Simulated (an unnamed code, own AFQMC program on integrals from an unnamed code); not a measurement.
# SiH₂O (singlet): quantum Monte Carlo beside coupled cluster at scale of all distances = 2.408, cc-pVDZ

How near does AFQMC come to the top of the ladder for SiH₂O (singlet)?

Computed with the unnamed code, Gaussian basis, and an in-house AFQMC program on its integrals; all values are calculated. Level: cc-pVDZ, frozen cores.

The runs, in order: PBE (unrestricted); r2SCAN (unrestricted); PBE0 (unrestricted); B3LYP (unrestricted); wB97M-V (unrestricted); B2PLYP (unrestricted); CCSD(T) on RHF; UHF; CCSD(T) on UHF; CCSDT(Q) on UHF; Phaseless AFQMC, CISD trial on UHF.

7 further runs of the same task are left out: 2 for a known fault of the program, 5 that didn't finish.

## (1) The system

The geometry derives from a PBE0/def2-TZVP stationary point (not a proven minimum). All distances are scaled together.

4 atoms, charge 0, spin multiplicity 1.

Atoms are counted from 1 here; the program's logs count them from 0.

No contacts short enough for the rule that draws bonds.

## (2) PBE (unrestricted)

in.yaml

```yaml
crystal:
  periodic: [false, false, false]
  atoms:
    - {symbol: Si, position_ang: [0.000000, 0.000000, 1.179184]}
    - {symbol: O, position_ang: [0.000000, 0.000000, -2.470860]}
    - {symbol: H, position_ang: [0.000000, 2.964029, 3.181891]}
    - {symbol: H, position_ang: [0.000000, -2.964029, 3.181891]}
basis:
  gaussian: {orbitals: cc-pVDZ}
magnetization: {spin_polarized: true, initial_magnetization: 0}
hamiltonian: {xc: {name: PBE}}
output: {orbitals: {seedname: orbitals}}
```

The run is started by

```sh
$ dft run in.yaml --threads 1 --pin off --events-out ev --progress --plain --max-ram 1382MiB
```

Output:

```text
Functional definition: PBE
  name "PBE"
  cite "Perdew, Burke & Ernzerhof, Phys. Rev. Lett. 77, 3865 (1996) doi:10.1103/PhysRevLett.77.3865"
  parent pbe
  parameter kappa = 0.804
  parameter beta = 0.06672455060314922
  exchange = pbe_x(kappa = kappa, mu = beta*pi^2/3)
  correlation = pbe_c(beta = beta)
489 factors; their error is unknown
mean field evaluation 1: about -9899.4511 eV, gradient 6.5e1 eV
mean field evaluation 2: about -9494.0232 eV, gradient 7.4e1 eV
mean field evaluation 4: about -9889.3268 eV, gradient 7.4e1 eV
mean field evaluation 8: about -9934.9481 eV, gradient 5.8e0 eV
mean field evaluation 16: about -9935.6225 eV, gradient 2.3e0 eV
mean field evaluation 32: about -9937.8996 eV, gradient 6.0e-6 eV
mean field evaluation 64: about -9935.1031 eV, gradient 1.2e-3 eV
mean field evaluation 96: about -9937.3351 eV, gradient 1.2e0 eV
mean field evaluation 128: about -9937.5192 eV, gradient 2.7e-2 eV
mean field evaluation 160: about -9936.8791 eV, gradient 1.2e0 eV
mean field evaluation 192: about -9937.5396 eV, gradient 3.5e-1 eV
mean field evaluation 224: about -9937.7973 eV, gradient 1.8e-2 eV
mean field evaluation 256: about -9937.7252 eV, gradient 1.8e-1 eV
mean field evaluation 288: about -9937.5038 eV, gradient 4.4e-1 eV
mean field evaluation 320: about -9937.8190 eV, gradient 1.1e-1 eV
mean field evaluation 352: about -9937.2442 eV, gradient 1.5e-1 eV
mean field evaluation 384: about -9937.2495 eV, gradient 1.0e-1 eV
mean field -9938.10011834 eV, -365.2184430629 hartree, gradient 2.2e-6 eV, S^2 2.668007; 19 other end points of the search recorded, 0 dependent functions left out
reference -9938.10016358 eV, -365.2184447252 hartree; 12, 12 occupied and 30, 30 virtual orbitals, 489 factors
Total energy: -9938.10016358 eV, -365.2184447252 hartree
```

It took 12 s on 1 thread of Intel Xeon 6975P-C (Granite Rapids), shared host.

From the report: ⟨S²⟩ of the determinant 2.668 (pure singlet: 0.00). The determinant is far from a pure spin state, so its energy mixes those of several spin states (harmless only where they are near-degenerate, as at dissociation).

## (3) r2SCAN (unrestricted)

in.yaml, as its differences from that of step 2:

```diff
@@ -10,3 +10,2 @@
 magnetization: {spin_polarized: true, initial_magnetization: 0}
-hamiltonian: {xc: {name: PBE}}
-output: {orbitals: {seedname: orbitals}}
+hamiltonian: {xc: {name: r2SCAN}}
```

The command is unchanged.

Output, shortened:

```text
Functional definition: r2SCAN
  name "r2SCAN"
  cite "Furness, Kaplan, Ning, Perdew & Sun, J. Phys. Chem. Lett. 11, 8208 (2020) doi:10.1021/acs.jpclett.0c02405"
  cite "Furness, Kaplan, Ning, Perdew & Sun, J. Phys. Chem. Lett. 11, 9248 (2020) doi:10.1021/acs.jpclett.0c03077"
  parent r2scan
[...]
489 factors; their error is unknown
[...]
mean field -9942.59686695 eV, -365.3836955261 hartree, gradient 1.4e-6 eV, S^2 2.780938; 26 other end points of the search recorded, 0 dependent functions left out
reference -9942.59688055 eV, -365.3836960261 hartree; 12, 12 occupied and 30, 30 virtual orbitals, 489 factors
Total energy: -9942.59688055 eV, -365.3836960261 hartree
```

It took 56 s on 1 thread of Intel Xeon 6975P-C (Granite Rapids), shared host.

From the report: ⟨S²⟩ of the determinant 2.781 (pure singlet: 0.00). The determinant is far from a pure spin state, so its energy mixes those of several spin states (harmless only where they are near-degenerate, as at dissociation).

## (4) PBE0 (unrestricted)

in.yaml, as its differences from that of step 3:

```diff
@@ -10,2 +10,3 @@
 magnetization: {spin_polarized: true, initial_magnetization: 0}
-hamiltonian: {xc: {name: r2SCAN}}
+hamiltonian: {xc: {name: PBE0}}
+output: {orbitals: {seedname: orbitals}}
```

The command is unchanged.

Output, shortened:

```text
Functional definition: PBE0
  name "PBE0"
  cite "Adamo & Barone, J. Chem. Phys. 110, 6158 (1999) doi:10.1063/1.478522"
  cite "Perdew, Burke & Ernzerhof, Phys. Rev. Lett. 77, 3865 (1996) doi:10.1103/PhysRevLett.77.3865"
  parent pbe
[...]
405 factors; integrals over basis functions are off by at most 2.2e-4 eV
[...]
mean field -9938.94629827 eV, -365.2495396017 hartree, gradient 2.6e-6 eV, S^2 2.870753; 42 other end points of the search recorded, 0 dependent functions left out
reference -9938.94633263 eV, -365.2495408645 hartree; 12, 12 occupied and 30, 30 virtual orbitals, 405 factors
Total energy: -9938.94633263 eV, -365.2495408645 hartree
```

It took 32 s on 1 thread of Intel Xeon 6975P-C (Granite Rapids), shared host.

From the report: ⟨S²⟩ of the determinant 2.871 (pure singlet: 0.00). The determinant is far from a pure spin state, so its energy mixes those of several spin states (harmless only where they are near-degenerate, as at dissociation).

## (5) B3LYP (unrestricted)

in.yaml, as its differences from that of step 4:

```diff
@@ -10,3 +10,2 @@
 magnetization: {spin_polarized: true, initial_magnetization: 0}
-hamiltonian: {xc: {name: PBE0}}
-output: {orbitals: {seedname: orbitals}}
+hamiltonian: {xc: {name: B3LYP}}
```

Same command.

Output, shortened:

```text
Functional definition: B3LYP
  name "B3LYP"
  cite "Stephens, Devlin, Chabalowski & Frisch, J. Phys. Chem. 98, 11623 (1994) doi:10.1021/j100096a001"
  cite "Becke, Phys. Rev. A 38, 3098 (1988) doi:10.1103/PhysRevA.38.3098"
  cite "Lee, Yang & Parr, Phys. Rev. B 37, 785 (1988) doi:10.1103/PhysRevB.37.785"
  cite "Vosko, Wilk & Nusair, Can. J. Phys. 58, 1200 (1980) doi:10.1139/p80-159"
[...]
405 factors; integrals over basis functions are off by at most 2.2e-4 eV
[...]
mean field -9945.00494037 eV, -365.4721905921 hartree, gradient 2.4e-6 eV, S^2 2.783898; 27 other end points of the search recorded, 0 dependent functions left out
reference -9945.00522874 eV, -365.4722011894 hartree; 12, 12 occupied and 30, 30 virtual orbitals, 405 factors
Total energy: -9945.00522874 eV, -365.4722011894 hartree
```

Run time: 20 s. Hardware: 1 thread of Intel Xeon 6975P-C (Granite Rapids), shared host.

From the report: ⟨S²⟩ of the determinant 2.784 (pure singlet: 0.00). The determinant is far from a pure spin state, so its energy mixes those of several spin states (harmless only where they are near-degenerate, as at dissociation).

## (6) wB97M-V (unrestricted)

in.yaml, as its differences from that of step 5:

```diff
@@ -10,2 +10,3 @@
 magnetization: {spin_polarized: true, initial_magnetization: 0}
-hamiltonian: {xc: {name: B3LYP}}
+hamiltonian: {xc: {name: wB97M-V}}
+output: {orbitals: {seedname: orbitals}}
```

Same command.

Output, shortened:

```text
Functional definition: wB97M-V
  name "wB97M-V"
  cite "Mardirossian & Head-Gordon, J. Chem. Phys. 144, 214110 (2016) doi:10.1063/1.4952647"
  cite "Becke, J. Chem. Phys. 107, 8554 (1997) doi:10.1063/1.475007"
  cite "Vydrov & Van Voorhis, J. Chem. Phys. 133, 244103 (2010) doi:10.1063/1.3521275"
  # Of w^i u^j: cxij and so on, Table III.
[...]
  gx(w, u) = 1 - cx + cx01*u + cx10*w
  gss(w, u) = css00 + css04*u^4 + css10*w + css20*w^2 + css43*w^4*u^3
  gos(w, u) = cos00 + cos10*w + (cos20 + cos21*u)*w^2 + (cos60 + cos61*u)*w^6
[...]
      + integral(e_c_pw_mod_opposite_spin*gos(b97_w_opposite, b97_u_opposite)) + vv10(b, c)
405 factors; integrals over basis functions are off by at most 2.2e-4 eV
128 factors; integrals over basis functions are off by at most 8.8e-5 eV
[...]
mean field -9942.77635226 eV, -365.3902914898 hartree, gradient 3.9e-6 eV, S^2 2.900799; 15 other end points of the search recorded, 0 dependent functions left out
reference -9942.77639082 eV, -365.3902929066 hartree; 12, 12 occupied and 30, 30 virtual orbitals, 405 factors
Total energy: -9942.77639082 eV, -365.3902929066 hartree
```

It took 47 s on 1 thread of Intel Xeon 6975P-C (Granite Rapids), shared host.

From the report: ⟨S²⟩ of the determinant 2.901 (pure singlet: 0.00). The determinant is far from a pure spin state, so its energy mixes those of several spin states (harmless only where they are near-degenerate, as at dissociation).

## (7) B2PLYP (unrestricted)

in.yaml, as its differences from that of step 6:

```diff
@@ -10,3 +10,3 @@
 magnetization: {spin_polarized: true, initial_magnetization: 0}
-hamiltonian: {xc: {name: wB97M-V}}
-output: {orbitals: {seedname: orbitals}}
+hamiltonian: {xc: {name: B2PLYP}}
+correlation: {electrons: outside_noble_gas}
```

Launched as before.

Output, shortened:

```text
Functional definition: B2PLYP
  name "B2PLYP"
  cite "Grimme, J. Chem. Phys. 124, 034108 (2006) doi:10.1063/1.2148954"
  cite "Becke, Phys. Rev. A 38, 3098 (1988) doi:10.1103/PhysRevA.38.3098"
  cite "Lee, Yang & Parr, Phys. Rev. B 37, 785 (1988) doi:10.1103/PhysRevB.37.785"
[...]
405 factors; integrals over basis functions are off by at most 2.2e-4 eV
[...]
mean field -9938.01828724 eV, -365.2154358252 hartree, gradient 5.9e-10 eV, S^2 2.945262; 16 other end points of the search recorded, 0 dependent functions left out
6 core orbitals not correlated: weight in the atoms' cores, before any rotation towards them, 1.000 or more for the frozen orbitals, at most 0.000 for the correlated occupied ones
reference -9938.01847136 eV, -365.2154425915 hartree; 6, 6 occupied and 30, 30 virtual orbitals, 405 factors
second order -4.90677677 eV of doubles, -0.00000000 eV of singles
Total energy: -9939.34330109 eV, -365.2641291860 hartree
```

It took 15 s on 1 thread of Intel Xeon 6975P-C (Granite Rapids), shared host.

From the report: ⟨S²⟩ of the determinant 2.945 (pure singlet: 0.00). The determinant is far from a pure spin state, so its energy mixes those of several spin states (harmless only where they are near-degenerate, as at dissociation).

## (8) CCSD(T) on RHF

in.yaml, as its differences from that of step 7:

```diff
@@ -9,4 +9,3 @@
   gaussian: {orbitals: cc-pVDZ}
-magnetization: {spin_polarized: true, initial_magnetization: 0}
-hamiltonian: {xc: {name: B2PLYP}}
-correlation: {electrons: outside_noble_gas}
+magnetization: {spin_polarized: false}
+correlation: {method: ccsd_t, electrons: outside_noble_gas, hamiltonian_folder: ham}
```

Same command.

Output, shortened:

```text
Functional definition: HF
  name "HF"
  cite "Fock, Z. Phys. 61, 126 (1930) doi:10.1007/BF01340294"
  parent pbe
[...]
405 factors; integrals over basis functions are off by at most 2.2e-4 eV
[...]
mean field -9913.21295663 eV, -364.3038567390 hartree, gradient 1.1e-8 eV, S^2 0.000000; 37 other end points of the search recorded, 0 dependent functions left out; unrestricted orbitals would lower it
[...]
determinant -9913.21295663 eV, -364.3038567390 hartree, with singles and doubles -9924.09876299 eV, -364.7039027440 hartree
determinant -9913.19549449 eV, -364.3032150174 hartree, with singles and doubles -9924.09669737 eV, -364.7038268340 hartree
determinant -9913.17827051 eV, -364.3025820475 hartree, with singles and doubles -9924.16044033 eV, -364.7061693447 hartree
determinant -9910.86848251 eV, -364.2176989043 hartree, with singles and doubles -9921.64529378 eV, -364.6137394136 hartree
determinant -9910.83853136 eV, -364.2165982199 hartree, with singles and doubles -9921.60796549 eV, -364.6123676244 hartree
[...]
determinant -9913.19549449 eV, -364.3032150174 hartree, with singles and doubles -9924.56839508 eV, -364.7211614052 hartree
determinant -9913.17827051 eV, -364.3025820475 hartree, with singles and doubles -9924.64709987 eV, -364.7240537527 hartree
[...]
unrestricted determinant -9922.44028163 eV, -364.6429546783 hartree, S^2 2.9930
6 core orbitals not correlated: weight in the atoms' cores, before any rotation towards them, 1.000 or more for the frozen orbitals, at most 0.000 for the correlated occupied ones
reference -9913.17827051 eV, -364.3025820475 hartree; 6, 6 occupied and 30, 30 virtual orbitals, 405 factors
second order -7.72962786 eV of doubles, -0.00000000 eV of singles
cycle   1  -8.70844200 eV  change    -1.6e0 eV  update   2.8e-1
[...]
cycle  39  -11.46883571 eV  change    1.2e-5 eV  update   6.7e-6
perturbative correction -1.15295516 eV, -0.0423703206 hartree
WARN: these amplitudes may be one of several solutions (largest doubles amplitude 0.53, level shift 1.29 eV)
WARN: in the space of 8 natural orbitals, full CI finds another state of this spin 1.764 eV below this run's state, or below the method's energy where it doesn't find this run's state
Total energy: -9925.80006137 eV, -364.7664243065 hartree
```

It took 7 s on 1 thread of Intel Xeon 6975P-C (Granite Rapids), shared host.

From the report: correlation -12.6218 eV; T1 0.082; largest double amplitude 0.53. The report flags that the cluster equations may have other roots.

This run also writes the integrals to the folder ham.

(Part 1 of 2 ends here.)
